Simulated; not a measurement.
According to r²SCAN+D4 in a plane-wave PAW code, Mg in the hcp (Mg type) structure (P6_3/mmc) relaxes to a = 3.228 Å, c = 5.148 Å. Mg has 12 nearest neighbours from 3.18 Å (anticuboctahedral).

Electronic character: metallic (no gap).

Measured, for comparison: V (Å³/atom) 22.65 [static lattice; 0 K; as given in K. Lejaeghere, V. Van Speybroeck, G. Van Oost et al., Critical reviews in solid state and materials sciences (2013), arXiv:1204.2733] against 23.23. The calculation is for a static lattice.

The cell was relaxed with r²SCAN+D4 under the symmetry of its start. The pairwise dispersion correction was not fitted to metals. Axis ratios of metals converge slowly with the k-mesh, so a and c are less sure than the volume.

Potentials: the later of the program's two PAW sets.
